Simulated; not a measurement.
# BHF (doublet): PBE, BLYP, r2SCAN, B97M-V, PBE0, B3LYP over vertical spin and charge gaps and displaced geometries, cc-pVDZ, part 2 of 3

Gaussian basis; cc-pVDZ, all electrons in the functionals.

**17. B97M-V, charge 1, triplet**

Contents of in.yaml:

```yaml
crystal:
  periodic: [false, false, false]
  atoms:
    - {symbol: B, position_ang: [0.000000, -0.193343, 0.758138]}
    - {symbol: F, position_ang: [0.000000, 0.073312, -0.515115]}
    - {symbol: H, position_ang: [0.000000, 0.691921, 1.577603]}
basis:
  gaussian: {orbitals: cc-pVDZ}
total_charge: 1
magnetization: {spin_polarized: true, initial_magnetization: 2}
hamiltonian: {xc: {name: B97M-V}}
```

Run with:

```sh
$ dft run in.yaml --threads 1 --pin off --events-out ev --progress --plain --max-ram 2393MiB
```

Output, cut to the lines that bear on the results:

```text
Functional definition: B97M-V
  name "B97M-V"
  cite "Mardirossian & Head-Gordon, J. Chem. Phys. 142, 074111 (2015) doi:10.1063/1.4907719"
  cite "Becke, J. Chem. Phys. 107, 8554 (1997) doi:10.1063/1.475007"
  cite "Vydrov & Van Voorhis, J. Chem. Phys. 133, 244103 (2010) doi:10.1063/1.3521275"
  # Of w^i u^j: cxij and so on, Table III.
[...]
  gx(w, u) = cx00 + cx01*u + cx02*u^2 + (cx10 + cx11*u)*w
[...]
  gos(w, u) = cos00 + cos01*u + cos03*u^3 + cos10*w + cos32*w^3*u^2
[...]
      + integral(e_c_pw_mod_opposite_spin*gos(b97_w_opposite, b97_u_opposite)) + vv10(b, c)
348 factors; their error is unknown
[...]
mean field -3392.64451763 eV, -124.6773864059 hartree, gradient 7.4e-5 eV, S^2 2.004277; 0 other end points of the search recorded, 0 dependent functions left out
reference -3392.64455257 eV, -124.6773876897 hartree; 8, 6 occupied and 25, 27 virtual orbitals, 348 factors
Total energy: -3392.64455257 eV, -124.6773876897 hartree
```

It took 2.6 s on 1 thread of Arm Neoverse V1, shared host.

From the report: ⟨S²⟩ of the determinant 2.004 (pure triplet: 2.00).

From charge 0, doublet: +340.4 kcal/mol.

**18. B97M-V, displaced geometry v1**

Contents of in.yaml:

```yaml
crystal:
  periodic: [false, false, false]
  atoms:
    - {symbol: B, position_ang: [-0.001028, -0.184803, 0.766772]}
    - {symbol: F, position_ang: [-0.001861, 0.065709, -0.517634]}
    - {symbol: H, position_ang: [0.046103, 0.743628, 1.532471]}
basis:
  gaussian: {orbitals: cc-pVDZ}
magnetization: {spin_polarized: true, initial_magnetization: 1}
hamiltonian: {xc: {name: B97M-V}}
```

Same command.

Output, cut to the lines that bear on the results:

```text
Functional definition: B97M-V
  name "B97M-V"
  cite "Mardirossian & Head-Gordon, J. Chem. Phys. 142, 074111 (2015) doi:10.1063/1.4907719"
  cite "Becke, J. Chem. Phys. 107, 8554 (1997) doi:10.1063/1.475007"
  cite "Vydrov & Van Voorhis, J. Chem. Phys. 133, 244103 (2010) doi:10.1063/1.3521275"
  # Of w^i u^j: cxij and so on, Table III.
[...]
  gx(w, u) = cx00 + cx01*u + cx02*u^2 + (cx10 + cx11*u)*w
[...]
  gos(w, u) = cos00 + cos01*u + cos03*u^3 + cos10*w + cos32*w^3*u^2
[...]
      + integral(e_c_pw_mod_opposite_spin*gos(b97_w_opposite, b97_u_opposite)) + vv10(b, c)
348 factors; their error is unknown
[...]
mean field -3407.40647334 eV, -125.2198782722 hartree, gradient 2.0e-5 eV, S^2 0.752063; 0 other end points of the search recorded, 0 dependent functions left out
reference -3407.40650818 eV, -125.2198795525 hartree; 8, 7 occupied and 25, 26 virtual orbitals, 348 factors
Total energy: -3407.40650818 eV, -125.2198795525 hartree
```

It took 2 s on 1 thread of Arm Neoverse V1, shared host.

From the report: ⟨S²⟩ of the determinant 0.752 (pure doublet: 0.75).

From charge 0, doublet: 0.0 kcal/mol.

**19. B97M-V, displaced geometry v2**

Contents of in.yaml:

```yaml
crystal:
  periodic: [false, false, false]
  atoms:
    - {symbol: B, position_ang: [0.104529, -0.197719, 0.750879]}
    - {symbol: F, position_ang: [-0.060345, 0.077310, -0.510780]}
    - {symbol: H, position_ang: [0.016275, 0.663495, 1.573758]}
basis:
  gaussian: {orbitals: cc-pVDZ}
magnetization: {spin_polarized: true, initial_magnetization: 1}
hamiltonian: {xc: {name: B97M-V}}
```

Launched as before.

Output, cut to the lines that bear on the results:

```text
Functional definition: B97M-V
  name "B97M-V"
  cite "Mardirossian & Head-Gordon, J. Chem. Phys. 142, 074111 (2015) doi:10.1063/1.4907719"
  cite "Becke, J. Chem. Phys. 107, 8554 (1997) doi:10.1063/1.475007"
  cite "Vydrov & Van Voorhis, J. Chem. Phys. 133, 244103 (2010) doi:10.1063/1.3521275"
  # Of w^i u^j: cxij and so on, Table III.
[...]
  gx(w, u) = cx00 + cx01*u + cx02*u^2 + (cx10 + cx11*u)*w
[...]
  gos(w, u) = cos00 + cos01*u + cos03*u^3 + cos10*w + cos32*w^3*u^2
[...]
      + integral(e_c_pw_mod_opposite_spin*gos(b97_w_opposite, b97_u_opposite)) + vv10(b, c)
348 factors; their error is unknown
[...]
mean field -3407.40058454 eV, -125.2196618629 hartree, gradient 4.5e-5 eV, S^2 0.752020; 0 other end points of the search recorded, 0 dependent functions left out
reference -3407.40061952 eV, -125.2196631483 hartree; 8, 7 occupied and 25, 26 virtual orbitals, 348 factors
Total energy: -3407.40061952 eV, -125.2196631483 hartree
```

It took 2.1 s on 1 thread of Arm Neoverse V1, shared host.

From the report: ⟨S²⟩ of the determinant 0.752 (pure doublet: 0.75).

From charge 0, doublet: +0.1 kcal/mol.

**20. PBE0, charge 0, doublet**

Contents of in.yaml:

```yaml
crystal:
  periodic: [false, false, false]
  atoms:
    - {symbol: B, position_ang: [0.000000, -0.193343, 0.758138]}
    - {symbol: F, position_ang: [0.000000, 0.073312, -0.515115]}
    - {symbol: H, position_ang: [0.000000, 0.691921, 1.577603]}
basis:
  gaussian: {orbitals: cc-pVDZ}
magnetization: {spin_polarized: true, initial_magnetization: 1}
hamiltonian: {xc: {name: PBE0}}
output: {forces: true, orbitals: {seedname: orbitals}}
```

The command is unchanged.

Output:

```text
Functional definition: PBE0
  name "PBE0"
  cite "Adamo & Barone, J. Chem. Phys. 110, 6158 (1999) doi:10.1063/1.478522"
  cite "Perdew, Burke & Ernzerhof, Phys. Rev. Lett. 77, 3865 (1996) doi:10.1103/PhysRevLett.77.3865"
  parent pbe
  parameter a = 0.25
  parameter kappa = 0.804
  parameter beta = 0.06672455060314922
  exchange = (1 - a)*pbe_x(kappa = kappa, mu = beta*pi^2/3) + a*exact_x
  correlation = pbe_c(beta = beta)
304 factors; integrals over basis functions are off by at most 9.0e-4 eV
mean field evaluation 1: about -3403.9933 eV, gradient 1.4e1 eV
mean field evaluation 2: about -3403.5166 eV, gradient 1.9e1 eV
mean field evaluation 4: about -3404.6316 eV, gradient 3.1e-1 eV
mean field evaluation 8: about -3404.6324 eV, gradient 2.6e-2 eV
mean field evaluation 16: about -3404.6324 eV, gradient 2.9e-5 eV
mean field -3404.63238635 eV, -125.1179324557 hartree, gradient 2.9e-5 eV, S^2 0.751653; 0 other end points of the search recorded, 0 dependent functions left out
the calculation of the forces begins
reference -3404.63240478 eV, -125.1179331328 hartree; 8, 7 occupied and 25, 26 virtual orbitals, 304 factors
Total energy: -3404.63240478 eV, -125.1179331328 hartree
Atom 0 at     0.000000    -0.193343     0.758138 Å, force    -0.000000    -0.350803     0.554158 eV/Å
Atom 1 at     0.000000     0.073312    -0.515115 Å, force     0.000000     0.150820    -0.747522 eV/Å
Atom 2 at     0.000000     0.691921     1.577603 Å, force    -0.000000     0.199984     0.193364 eV/Å
Dipole moment:     0.000000     0.072093     0.063826 e Å
```

Run time: 0.69 s. Hardware: 1 thread of Arm Neoverse V1, shared host.

From the report: ⟨S²⟩ of the determinant 0.752 (pure doublet: 0.75).

**21. PBE0, charge 0, quartet**

Edit in.yaml of step 20 so:

```diff
@@ -8,3 +8,3 @@
   gaussian: {orbitals: cc-pVDZ}
-magnetization: {spin_polarized: true, initial_magnetization: 1}
+magnetization: {spin_polarized: true, initial_magnetization: 3}
 hamiltonian: {xc: {name: PBE0}}
```

Launched as before.

Output:

```text
Functional definition: PBE0
  name "PBE0"
  cite "Adamo & Barone, J. Chem. Phys. 110, 6158 (1999) doi:10.1063/1.478522"
  cite "Perdew, Burke & Ernzerhof, Phys. Rev. Lett. 77, 3865 (1996) doi:10.1103/PhysRevLett.77.3865"
  parent pbe
  parameter a = 0.25
  parameter kappa = 0.804
  parameter beta = 0.06672455060314922
  exchange = (1 - a)*pbe_x(kappa = kappa, mu = beta*pi^2/3) + a*exact_x
  correlation = pbe_c(beta = beta)
304 factors; integrals over basis functions are off by at most 9.0e-4 eV
mean field evaluation 1: about -3395.7315 eV, gradient 1.3e1 eV
mean field evaluation 2: about -3394.1257 eV, gradient 3.0e1 eV
mean field evaluation 4: about -3397.4123 eV, gradient 3.3e0 eV
mean field evaluation 8: about -3397.4809 eV, gradient 8.8e-2 eV
mean field evaluation 16: about -3397.4810 eV, gradient 3.1e-5 eV
mean field -3397.48104679 eV, -124.8551255742 hartree, gradient 3.1e-5 eV, S^2 3.753538; 0 other end points of the search recorded, 0 dependent functions left out
the calculation of the forces begins
reference -3397.48106644 eV, -124.8551262964 hartree; 9, 6 occupied and 24, 27 virtual orbitals, 304 factors
Total energy: -3397.48106644 eV, -124.8551262964 hartree
Atom 0 at     0.000000    -0.193343     0.758138 Å, force    -0.000000    -6.150861     1.629057 eV/Å
Atom 1 at     0.000000     0.073312    -0.515115 Å, force     0.000000     2.156495    -3.183950 eV/Å
Atom 2 at     0.000000     0.691921     1.577603 Å, force     0.000000     3.994366     1.554892 eV/Å
Dipole moment:     0.000000     0.334644     0.224837 e Å
```

Run time: 0.73 s. Hardware: 1 thread of Arm Neoverse V1, shared host.

From the report: ⟨S²⟩ of the determinant 3.754 (pure quartet: 3.75).

From charge 0, doublet: +164.9 kcal/mol.

The fields below are evaluated on a grid from the run's orbitals.

Frontier orbitals at PBE0/cc-pVDZ (alpha spin), with the share of their density that lies nearest to each atom:

```
orbital  energy (eV)                    lies on
   HOMO        -4.49  B1 71 %; H3 15 %; F2 14 %
   LUMO         2.55  H3 35 %; F2 34 %; B1 31 %
```

ELF in a plane through or near 3 of the atoms.

Ten even steps from '0' (0.00) to '9' (1.00):
```
0000000000000000000000000000
0000000000000111000000000000
0000000000012333221000000000
0000000000224565432000000000
0000000000236787653100000000
0000000000125788652000000000
0000000001124667541000000000
0000001233332112321000000000
0000013567652690233310000000
0000014788884462678762000000
0000025781367336999986100000
0000014786776447999996200000
0000013688875225899985100000
0000001466653102688862000000
0000000133321000234421000000
0000000001100000001000000000
0000000000000000000000000000
0000000000000000000000000000
0000000000000000000000000000
0000000000000000000000000000
```
The map spans 7.4 Å across and 6.0 Å up, centred on the molecule. Atoms in the plane (x, y in Å): B1 (0.0, 0.4), F2 (-1.1, -0.2), H3 (1.1, -0.2).

On the surface of density 0.002 e/bohr³ the electrostatic potential runs from -0.82 V near B1 to 2.40 V near H3.

The spin density lies nearest to B1 58 %; H3 28 %; F2 14 %.

**22. PBE0, charge 1, singlet**

Edit in.yaml of step 21 so:

```diff
@@ -8,4 +8,4 @@
   gaussian: {orbitals: cc-pVDZ}
-magnetization: {spin_polarized: true, initial_magnetization: 3}
+total_charge: 1
 hamiltonian: {xc: {name: PBE0}}
-output: {forces: true, orbitals: {seedname: orbitals}}
+output: {orbitals: {seedname: orbitals}}
```

Same command.

Output, cut to the lines that bear on the results:

```text
Functional definition: PBE0
  name "PBE0"
  cite "Adamo & Barone, J. Chem. Phys. 110, 6158 (1999) doi:10.1063/1.478522"
  cite "Perdew, Burke & Ernzerhof, Phys. Rev. Lett. 77, 3865 (1996) doi:10.1103/PhysRevLett.77.3865"
  parent pbe
[...]
348 factors; their error is unknown
[...]
mean field -3395.35258689 eV, -124.7769061155 hartree, gradient 8.9e-6 eV, S^2 0.000000; 0 other end points of the search recorded, 0 dependent functions left out
reference -3395.35260320 eV, -124.7769067150 hartree; 7, 7 occupied and 26, 26 virtual orbitals, 348 factors
Total energy: -3395.35260320 eV, -124.7769067150 hartree
```

Wall time 0.33 s (1 thread of Arm Neoverse V1, shared host).

From charge 0, doublet: +214.0 kcal/mol.

**23. PBE0, charge 1, triplet**

Edit in.yaml of step 22 so:

```diff
@@ -9,3 +9,4 @@
 total_charge: 1
+magnetization: {spin_polarized: true, initial_magnetization: 2}
 hamiltonian: {xc: {name: PBE0}}
-output: {orbitals: {seedname: orbitals}}
+output: {forces: true, orbitals: {seedname: orbitals}}
```

The command is unchanged.

Output:

```text
Functional definition: PBE0
  name "PBE0"
  cite "Adamo & Barone, J. Chem. Phys. 110, 6158 (1999) doi:10.1063/1.478522"
  cite "Perdew, Burke & Ernzerhof, Phys. Rev. Lett. 77, 3865 (1996) doi:10.1103/PhysRevLett.77.3865"
  parent pbe
  parameter a = 0.25
  parameter kappa = 0.804
  parameter beta = 0.06672455060314922
  exchange = (1 - a)*pbe_x(kappa = kappa, mu = beta*pi^2/3) + a*exact_x
  correlation = pbe_c(beta = beta)
303 factors; integrals over basis functions are off by at most 9.0e-4 eV
mean field evaluation 1: about -3378.2651 eV, gradient 5.8e1 eV
mean field evaluation 2: about -3295.8174 eV, gradient 1.5e2 eV
mean field evaluation 4: about -3389.8046 eV, gradient 6.0e0 eV
mean field evaluation 8: about -3389.9573 eV, gradient 2.5e-1 eV
mean field evaluation 16: about -3389.9577 eV, gradient 7.7e-5 eV
mean field -3389.95774819 eV, -124.5786494503 hartree, gradient 7.7e-5 eV, S^2 2.005682; 0 other end points of the search recorded, 0 dependent functions left out
the calculation of the forces begins
reference -3389.95776678 eV, -124.5786501333 hartree; 8, 6 occupied and 25, 27 virtual orbitals, 303 factors
Total energy: -3389.95776678 eV, -124.5786501333 hartree
Atom 0 at     0.000000    -0.193343     0.758138 Å, force    -0.000000    -5.790292    -2.051642 eV/Å
Atom 1 at     0.000000     0.073312    -0.515115 Å, force     0.000000     1.505124     0.357395 eV/Å
Atom 2 at     0.000000     0.691921     1.577603 Å, force     0.000000     4.285169     1.694247 eV/Å
Dipole moment:     0.000000     0.175234     0.832199 e Å
```

Run time: 0.66 s. Hardware: 1 thread of Arm Neoverse V1, shared host.

From the report: ⟨S²⟩ of the determinant 2.006 (pure triplet: 2.00).

From charge 0, doublet: +338.4 kcal/mol.

Orbitals, density, ELF and potential are computed afterwards from the orbital file.

Frontier orbitals at PBE0/cc-pVDZ (alpha spin), with the share of their density that lies nearest to each atom:

```
orbital  energy (eV)                    lies on
 HOMO-1       -23.26            F2 90 %; B1 9 %
   HOMO       -15.58   B1 78 %; H3 13 %; F2 9 %
   LUMO       -10.49  B1 75 %; H3 13 %; F2 13 %
```

ELF in a plane through or near 3 of the atoms.

Ten even steps from '0' (0.00) to '9' (1.00):
```
0000000000000000000000000000
0000000000000111000000000000
0000000000124666431000000000
0000000001468999874100000000
0000000000359999997300000000
0000000000248999985100000000
0000000001237899873000000000
0000001233334325652100000000
0000002466652691566530000000
0000014688884463899984000000
0000014781367469999997100000
0000014786776469999997100000
0000002688774237999995000000
0000001366542113899962000000
0000000123321000455410000000
0000000000000000011000000000
0000000000000000000000000000
0000000000000000000000000000
0000000000000000000000000000
0000000000000000000000000000
```
The map spans 7.4 Å across and 6.0 Å up, centred on the molecule. Atoms in the plane (x, y in Å): B1 (0.0, 0.4), F2 (-1.1, -0.2), H3 (1.1, -0.2).

On the surface of density 0.002 e/bohr³ the electrostatic potential runs from 5.47 V near F2 to 10.13 V near B1.

The spin density lies nearest to B1 51 %; H3 30 %; F2 19 %.

**24. PBE0, displaced geometry v1**

Contents of in.yaml:

```yaml
crystal:
  periodic: [false, false, false]
  atoms:
    - {symbol: B, position_ang: [-0.001028, -0.184803, 0.766772]}
    - {symbol: F, position_ang: [-0.001861, 0.065709, -0.517634]}
    - {symbol: H, position_ang: [0.046103, 0.743628, 1.532471]}
basis:
  gaussian: {orbitals: cc-pVDZ}
magnetization: {spin_polarized: true, initial_magnetization: 1}
hamiltonian: {xc: {name: PBE0}}
output: {orbitals: {seedname: orbitals}}
```

Launched as before.

Output, cut to the lines that bear on the results:

```text
Functional definition: PBE0
  name "PBE0"
  cite "Adamo & Barone, J. Chem. Phys. 110, 6158 (1999) doi:10.1063/1.478522"
  cite "Perdew, Burke & Ernzerhof, Phys. Rev. Lett. 77, 3865 (1996) doi:10.1103/PhysRevLett.77.3865"
  parent pbe
[...]
304 factors; integrals over basis functions are off by at most 9.1e-4 eV
[...]
mean field -3404.63206465 eV, -125.1179206333 hartree, gradient 2.9e-5 eV, S^2 0.751685; 0 other end points of the search recorded, 0 dependent functions left out
reference -3404.63208289 eV, -125.1179213038 hartree; 8, 7 occupied and 25, 26 virtual orbitals, 304 factors
Total energy: -3404.63208289 eV, -125.1179213038 hartree
```

Wall time 0.57 s (1 thread of Arm Neoverse V1, shared host).

From the report: ⟨S²⟩ of the determinant 0.752 (pure doublet: 0.75).

From charge 0, doublet: 0.0 kcal/mol.

**25. PBE0, displaced geometry v2**

Contents of in.yaml:

```yaml
crystal:
  periodic: [false, false, false]
  atoms:
    - {symbol: B, position_ang: [0.104529, -0.197719, 0.750879]}
    - {symbol: F, position_ang: [-0.060345, 0.077310, -0.510780]}
    - {symbol: H, position_ang: [0.016275, 0.663495, 1.573758]}
basis:
  gaussian: {orbitals: cc-pVDZ}
magnetization: {spin_polarized: true, initial_magnetization: 1}
hamiltonian: {xc: {name: PBE0}}
output: {forces: true, orbitals: {seedname: orbitals}}
```

Launched as before.

Output:

```text
Functional definition: PBE0
  name "PBE0"
  cite "Adamo & Barone, J. Chem. Phys. 110, 6158 (1999) doi:10.1063/1.478522"
  cite "Perdew, Burke & Ernzerhof, Phys. Rev. Lett. 77, 3865 (1996) doi:10.1103/PhysRevLett.77.3865"
  parent pbe
  parameter a = 0.25
  parameter kappa = 0.804
  parameter beta = 0.06672455060314922
  exchange = (1 - a)*pbe_x(kappa = kappa, mu = beta*pi^2/3) + a*exact_x
  correlation = pbe_c(beta = beta)
304 factors; integrals over basis functions are off by at most 8.9e-4 eV
mean field evaluation 1: about -3403.9888 eV, gradient 1.4e1 eV
mean field evaluation 2: about -3403.5184 eV, gradient 1.9e1 eV
mean field evaluation 4: about -3404.6269 eV, gradient 3.1e-1 eV
mean field evaluation 8: about -3404.6277 eV, gradient 2.5e-2 eV
mean field evaluation 16: about -3404.6277 eV, gradient 2.7e-5 eV
mean field -3404.62770595 eV, -125.1177604541 hartree, gradient 2.7e-5 eV, S^2 0.751630; 0 other end points of the search recorded, 0 dependent functions left out
the calculation of the forces begins
reference -3404.62772430 eV, -125.1177611284 hartree; 8, 7 occupied and 25, 26 virtual orbitals, 304 factors
Total energy: -3404.62772430 eV, -125.1177611284 hartree
Atom 0 at     0.104529    -0.197719     0.750879 Å, force     0.120338    -0.493983     0.305526 eV/Å
Atom 1 at    -0.060345     0.077310    -0.510780 Å, force    -0.087390     0.115041    -0.733222 eV/Å
Atom 2 at     0.016275     0.663495     1.573758 Å, force    -0.032949     0.378942     0.427696 eV/Å
Dipole moment:    -0.007032     0.070068     0.068599 e Å
```

Run time: 0.69 s. Hardware: 1 thread of Arm Neoverse V1, shared host.

From the report: ⟨S²⟩ of the determinant 0.752 (pure doublet: 0.75).

From charge 0, doublet: +0.1 kcal/mol.

**26. B3LYP, charge 0, doublet**

Contents of in.yaml:

```yaml
crystal:
  periodic: [false, false, false]
  atoms:
    - {symbol: B, position_ang: [0.000000, -0.193343, 0.758138]}
    - {symbol: F, position_ang: [0.000000, 0.073312, -0.515115]}
    - {symbol: H, position_ang: [0.000000, 0.691921, 1.577603]}
basis:
  gaussian: {orbitals: cc-pVDZ}
magnetization: {spin_polarized: true, initial_magnetization: 1}
hamiltonian: {xc: {name: B3LYP}}
```

Same command.

Output, cut to the lines that bear on the results:

```text
Functional definition: B3LYP
  name "B3LYP"
  cite "Stephens, Devlin, Chabalowski & Frisch, J. Phys. Chem. 98, 11623 (1994) doi:10.1021/j100096a001"
  cite "Becke, Phys. Rev. A 38, 3098 (1988) doi:10.1103/PhysRevA.38.3098"
  cite "Lee, Yang & Parr, Phys. Rev. B 37, 785 (1988) doi:10.1103/PhysRevB.37.785"
  cite "Vosko, Wilk & Nusair, Can. J. Phys. 58, 1200 (1980) doi:10.1139/p80-159"
[...]
304 factors; integrals over basis functions are off by at most 9.0e-4 eV
[...]
mean field -3408.38603248 eV, -125.2558764065 hartree, gradient 3.4e-5 eV, S^2 0.751428; 0 other end points of the search recorded, 0 dependent functions left out
reference -3408.38619183 eV, -125.2558822625 hartree; 8, 7 occupied and 25, 26 virtual orbitals, 304 factors
Total energy: -3408.38619183 eV, -125.2558822625 hartree
```

It took 0.6 s on 1 thread of Arm Neoverse V1, shared host.

From the report: ⟨S²⟩ of the determinant 0.751 (pure doublet: 0.75).

**27. B3LYP, charge 0, quartet**

Edit in.yaml of step 26 so:

```diff
@@ -8,3 +8,3 @@
   gaussian: {orbitals: cc-pVDZ}
-magnetization: {spin_polarized: true, initial_magnetization: 1}
+magnetization: {spin_polarized: true, initial_magnetization: 3}
 hamiltonian: {xc: {name: B3LYP}}
```

The command is unchanged.

Output, cut to the lines that bear on the results:

```text
Functional definition: B3LYP
  name "B3LYP"
  cite "Stephens, Devlin, Chabalowski & Frisch, J. Phys. Chem. 98, 11623 (1994) doi:10.1021/j100096a001"
  cite "Becke, Phys. Rev. A 38, 3098 (1988) doi:10.1103/PhysRevA.38.3098"
  cite "Lee, Yang & Parr, Phys. Rev. B 37, 785 (1988) doi:10.1103/PhysRevB.37.785"
  cite "Vosko, Wilk & Nusair, Can. J. Phys. 58, 1200 (1980) doi:10.1139/p80-159"
[...]
304 factors; integrals over basis functions are off by at most 9.0e-4 eV
[...]
mean field -3401.02441042 eV, -124.9853417858 hartree, gradient 8.7e-6 eV, S^2 3.753716; 0 other end points of the search recorded, 0 dependent functions left out
reference -3401.02456992 eV, -124.9853476474 hartree; 9, 6 occupied and 24, 27 virtual orbitals, 304 factors
Total energy: -3401.02456992 eV, -124.9853476474 hartree
```

It took 0.89 s on 1 thread of Arm Neoverse V1, shared host.

From the report: ⟨S²⟩ of the determinant 3.754 (pure quartet: 3.75).

From charge 0, doublet: +169.8 kcal/mol.

**28. B3LYP, charge 1, singlet**

Edit in.yaml of step 27 so:

```diff
@@ -8,3 +8,3 @@
   gaussian: {orbitals: cc-pVDZ}
-magnetization: {spin_polarized: true, initial_magnetization: 3}
+total_charge: 1
 hamiltonian: {xc: {name: B3LYP}}
```

Launched as before.

Output, cut to the lines that bear on the results:

```text
Functional definition: B3LYP
  name "B3LYP"
  cite "Stephens, Devlin, Chabalowski & Frisch, J. Phys. Chem. 98, 11623 (1994) doi:10.1021/j100096a001"
  cite "Becke, Phys. Rev. A 38, 3098 (1988) doi:10.1103/PhysRevA.38.3098"
  cite "Lee, Yang & Parr, Phys. Rev. B 37, 785 (1988) doi:10.1103/PhysRevB.37.785"
  cite "Vosko, Wilk & Nusair, Can. J. Phys. 58, 1200 (1980) doi:10.1139/p80-159"
[...]
348 factors; their error is unknown
[...]
mean field -3399.12352032 eV, -124.9154853631 hartree, gradient 1.3e-5 eV, S^2 0.000000; 0 other end points of the search recorded, 0 dependent functions left out
reference -3399.12366758 eV, -124.9154907746 hartree; 7, 7 occupied and 26, 26 virtual orbitals, 348 factors
Total energy: -3399.12366758 eV, -124.9154907746 hartree
```

It took 0.36 s on 1 thread of Arm Neoverse V1, shared host.

From charge 0, doublet: +213.6 kcal/mol.

[end of part 2 of 3]
